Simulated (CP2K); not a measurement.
**SO2 (sulfur dioxide) at BLYP-D3(BJ)/DZVP-MOLOPT-SR-GTH (core potential)**

Aim: the vertical ionisation energy of SO2 (sulfur dioxide) at BLYP-D3(BJ)/DZVP-MOLOPT-SR-GTH (core potential), from 2 runs. 

The results are computed with CP2K 2026.2.

5 further runs of the same task are left out: 2 that didn't finish, 3 set aside as unsound or not needed.

**The experiment to reproduce.**

From NIST CCCBDB, for the gas: vertical ionisation energy 12.5 eV; dipole moment 1.63 D.

The results are compared with them further down.

## 1. The system as given

The species is SO2 (3 atoms), meant as a singlet with charge 0. SMILES: `O=S=O`. Geometry: relaxed at PBE0-D4/def2-TZVP.

Bond lengths: O1–S2 1.431 Å, S2–O3 1.431 Å. Angles: O1–S2–O3 118.9°.

## 2. A single-point energy at BLYP-D3(BJ)/DZVP-MOLOPT-SR-GTH (core potential)

Input file calc.inp:

```
&GLOBAL
    PROJECT_NAME calc
    RUN_TYPE ENERGY
    PRINT_LEVEL MEDIUM
&END GLOBAL

&FORCE_EVAL
    METHOD QUICKSTEP
    &DFT
        BASIS_SET_FILE_NAME BASIS_MOLOPT
        POTENTIAL_FILE_NAME GTH_POTENTIALS
        ! Quickstep
        &QS
            METHOD GPW
            EPS_DEFAULT 1.0E-10
        &END QS
        ! plane-wave cutoff in Ry
        &MGRID
            CUTOFF 400
            REL_CUTOFF 50
            NGRIDS 4
        &END MGRID
        ! isolated system
        &POISSON
            PERIODIC NONE
            POISSON_SOLVER MULTIPOLE
        &END POISSON
        &SCF
            SCF_GUESS ATOMIC
            EPS_SCF 1.0E-06
            MAX_SCF 50
            &OT
                MINIMIZER DIIS
                PRECONDITIONER FULL_SINGLE_INVERSE
            &END OT
            &OUTER_SCF
                EPS_SCF 1.0E-06
                MAX_SCF 8
            &END OUTER_SCF
        &END SCF
        &XC
            &XC_FUNCTIONAL BLYP
            &END XC_FUNCTIONAL
            &VDW_POTENTIAL
                POTENTIAL_TYPE PAIR_POTENTIAL
                &PAIR_POTENTIAL
                    TYPE DFTD3(BJ)
                    PARAMETER_FILE_NAME dftd3.dat
                    REFERENCE_FUNCTIONAL BLYP
                    R_CUTOFF 15
                &END PAIR_POTENTIAL
            &END VDW_POTENTIAL
        &END XC
        &PRINT
            &MOMENTS
                PERIODIC F
                REFERENCE COM
                MAX_MOMENT 1
            &END MOMENTS
            &MO_CUBES
                NLUMO 1
                NHOMO -1
                WRITE_CUBE F
            &END MO_CUBES
            &HIRSHFELD OFF
            &END HIRSHFELD
        &END PRINT
    &END DFT
    ! atoms, cell and kinds
    &SUBSYS
        &CELL
            ABC 8.7 8.6 7.7
            PERIODIC NONE
        &END CELL
        &COORD
            SCALED T
            O    0.40348736   0.59588256   0.45245260
            S    0.54646897   0.56233372   0.53638766
            O    0.59651264   0.40411744   0.54754740
        &END COORD
        &KIND O
            BASIS_SET DZVP-MOLOPT-SR-GTH-q6
            POTENTIAL GTH-BLYP-q6
        &END KIND
        &KIND S
            BASIS_SET DZVP-MOLOPT-SR-GTH-q6
            POTENTIAL GTH-BLYP-q6
        &END KIND
    &END SUBSYS
&END FORCE_EVAL
```

Run with:

```sh
$ OMP_NUM_THREADS=1 cp2k.psmp -i calc.inp > calc.out 2>&1
```

What it wrote, shortened:

```text
CP2K| version string:                                       CP2K version 2026.2
[...]
 GLOBAL| Method name                                                        CP2K
[...]
 GLOBAL| Run type                                                         ENERGY
[...]
 DFT| Spin restricted Kohn-Sham (RKS) calculation                            RKS
 DFT| Multiplicity                                                             1
[...]
 DFT| Charge                                                                   0
[...]
 FUNCTIONAL| BECKE88:
 FUNCTIONAL| LYP:
[...]
 QS| Method:                                                                 GPW
[...]
 QS| Density cutoff [a.u.]:                                                200.0
[...]
 QS| Relative density cutoff [a.u.]:                                        25.0
[...]
                             - Atoms:                                          3
[...]
                             - Spherical basis functions:                     39
[...]
 Number of electrons:                                                         18
[...]
     1 OT DIIS     0.80E-01    0.4     0.22722044       -41.1045337025 -4.11E+01
[...]
    27 OT DIIS     0.80E-01    0.4     0.00000072       -42.1765857769 -2.19E-11
  *** SCF run converged in    27 steps ***
[...]
  Overlap energy of the core charge distribution:               0.00000067282056
  Self energy of the core charge distribution:               -107.61889017371530
  Core Hamiltonian energy:                                     29.38645473547211
  Hartree energy:                                              45.28492210196170
  Exchange-correlation energy:                                 -9.22596793747570
  Dispersion energy:                                           -0.00310517595794
  Total energy:                                               -42.17658577689456
[...]
                     Mulliken Population Analysis
 #  Atom  Element  Kind  Atomic population                           Net charge
       1     O        1          6.265998                             -0.265998
       2     S        2          5.468405                              0.531595
       3     O        1          6.265597                             -0.265597
 # Total charge                             18.000000                 -0.000000
[...]
  Dipole moment [Debye]
    X=  0.9092354E+00 Y=  0.1206696E+01 Z=  0.6330904E+00  Total=      1.6381784
[...]
 HOMO - LUMO gap [eV] :    3.788675
 ENERGY| Total FORCE_EVAL ( QS ) energy [hartree]            -42.176585776894562
[...]
```

It took 12 s on 1 thread of Arm Neoverse V2, shared host; peak memory 0.54 GiB.

## 3. The doublet cation, same level

Input file mol.inp:

```
&GLOBAL
    PROJECT mol
    RUN_TYPE ENERGY
    PRINT_LEVEL MEDIUM
&END GLOBAL

&FORCE_EVAL
    METHOD QUICKSTEP
    &DFT
        BASIS_SET_FILE_NAME BASIS_MOLOPT
        POTENTIAL_FILE_NAME GTH_POTENTIALS
        CHARGE 1
        MULTIPLICITY 2
        UKS T
        &QS
            METHOD GPW
            EPS_DEFAULT 1.0E-10
        &END QS
        &MGRID
            CUTOFF 400
            REL_CUTOFF 50
            NGRIDS 4
        &END MGRID
        &POISSON
            PERIODIC NONE
            POISSON_SOLVER MULTIPOLE
        &END POISSON
        &SCF
            SCF_GUESS ATOMIC
            EPS_SCF 1.0E-06
            MAX_SCF 50
            &OT
                MINIMIZER DIIS
                PRECONDITIONER FULL_SINGLE_INVERSE
            &END OT
            &OUTER_SCF
                EPS_SCF 1.0E-06
                MAX_SCF 8
            &END OUTER_SCF
        &END SCF
        &XC
            &XC_FUNCTIONAL BLYP
            &END XC_FUNCTIONAL
            &VDW_POTENTIAL
                POTENTIAL_TYPE PAIR_POTENTIAL
                &PAIR_POTENTIAL
                    TYPE DFTD3(BJ)
                    PARAMETER_FILE_NAME dftd3.dat
                    REFERENCE_FUNCTIONAL BLYP
                    R_CUTOFF 15
                &END PAIR_POTENTIAL
            &END VDW_POTENTIAL
        &END XC
        &PRINT
            &MOMENTS
                PERIODIC F
                REFERENCE COM
                MAX_MOMENT 1
            &END MOMENTS
            &MO_CUBES
                NLUMO 1
                NHOMO -1
                WRITE_CUBE F
            &END MO_CUBES
            &HIRSHFELD OFF
            &END HIRSHFELD
        &END PRINT
    &END DFT
    &SUBSYS
        &CELL
            ABC 8.7 8.6 7.7
            PERIODIC NONE
        &END CELL
        &COORD
            UNIT bohr
            O     -1.8413869     1.2205741    -0.8683481
            S      0.5093190     0.6753503     0.3529819
            O      1.3320679    -1.8959244     0.5153661
        &END COORD
        &TOPOLOGY
            &CENTER_COORDINATES
            &END CENTER_COORDINATES
        &END TOPOLOGY
        &KIND O
            BASIS_SET DZVP-MOLOPT-SR-GTH-q6
            POTENTIAL GTH-BLYP-q6
        &END KIND
        &KIND S
            BASIS_SET DZVP-MOLOPT-SR-GTH-q6
            POTENTIAL GTH-BLYP-q6
        &END KIND
    &END SUBSYS
&END FORCE_EVAL
```

Run with:

```sh
$ OMP_NUM_THREADS=1 cp2k.psmp -i mol.inp -o mol.out
```

What it wrote, shortened:

```text
CP2K| version string:                                       CP2K version 2026.2
[...]
 GLOBAL| Method name                                                        CP2K
[...]
 GLOBAL| Run type                                                         ENERGY
[...]
 DFT| Spin unrestricted (spin-polarized) Kohn-Sham calculation               UKS
 DFT| Multiplicity                                                             2
[...]
 DFT| Charge                                                                   1
[...]
 FUNCTIONAL| BECKE88:
 FUNCTIONAL| LYP:
[...]
 QS| Method:                                                                 GPW
[...]
 QS| Density cutoff [a.u.]:                                                200.0
[...]
 QS| Relative density cutoff [a.u.]:                                        25.0
[...]
                             - Atoms:                                          3
[...]
                             - Spherical basis functions:                     39
[...]
 Number of electrons:                                                          9
[...]
     1 OT DIIS     0.80E-01    0.8     0.10484810       -40.6295196094 -4.06E+01
[...]
     6 OT DIIS     0.80E-01    0.8     0.00000078       -41.7392297704 -2.01E-10
  *** SCF run converged in     6 steps ***
[...]
  Overlap energy of the core charge distribution:               0.00000067282078
  Self energy of the core charge distribution:               -107.61889017371530
  Core Hamiltonian energy:                                     28.77549909895804
  Hartree energy:                                              45.92934971925700
  Exchange-correlation energy:                                 -8.82208391172716
  Dispersion energy:                                           -0.00310517595967
  Total energy:                                               -41.73922977036630
[...]
                     Mulliken Population Analysis
 #  Atom  Element  Kind  Atomic population (alpha,beta) Net charge  Spin moment
       1     O        1         3.168270     2.804366     0.027364     0.363904
       2     S        2         2.664074     2.390800     0.945126     0.273274
       3     O        1         3.167656     2.804835     0.027509     0.362822
 # Total charge and spin        9.000000     8.000000     1.000000     1.000000
[...]
 HOMO - LUMO gap [eV] :    1.029417
 ENERGY| Total FORCE_EVAL ( QS ) energy [hartree]            -41.739229770366300
[...]
```

Run time: 47 s. Hardware: 1 thread of Arm Neoverse V2, shared host; peak memory 0.67 GiB.

## 4. Outcome

At BLYP-D3(BJ)/DZVP-MOLOPT-SR-GTH (core potential):

| quantity | value |
| --- | --- |
| singlet SO2: total energy | -42.17659 Eh |
| singlet SO2: dipole moment | 1.64 D |
| singlet SO2: HOMO energy | -7.71 eV |
| singlet SO2: LUMO energy | -3.92 eV |
| singlet SO2: HOMO–LUMO gap | 3.79 eV |
| singlet SO2: dispersion energy | -8.15 kJ/mol |
| doublet cation: total energy | -41.73923 Eh |
| doublet cation: HOMO energy (highest over α and β) | -17.10 eV |
| doublet cation: LUMO energy (lowest over α and β) | -16.08 eV |
| doublet cation: dispersion energy | -8.15 kJ/mol |
| doublet cation: ⟨S²⟩ | 0.755 |
| vertical ionisation energy (to the doublet cation) | 11.901 eV |

**Reading.** Removing an electron at fixed nuclei costs 11.90 eV (1148 kJ/mol). The negative HOMO energy of the first species, 7.71 eV, lies 4.19 eV below that difference. The measured vertical value is 12.50 eV (NIST CCCBDB): this level is 0.60 eV (5 %) too low. At BLYP-D3(BJ)/DZVP-MOLOPT-SR-GTH: Experiment gives 1.63 D for the dipole moment (NIST CCCBDB), so the computed value is within 0.01 D.
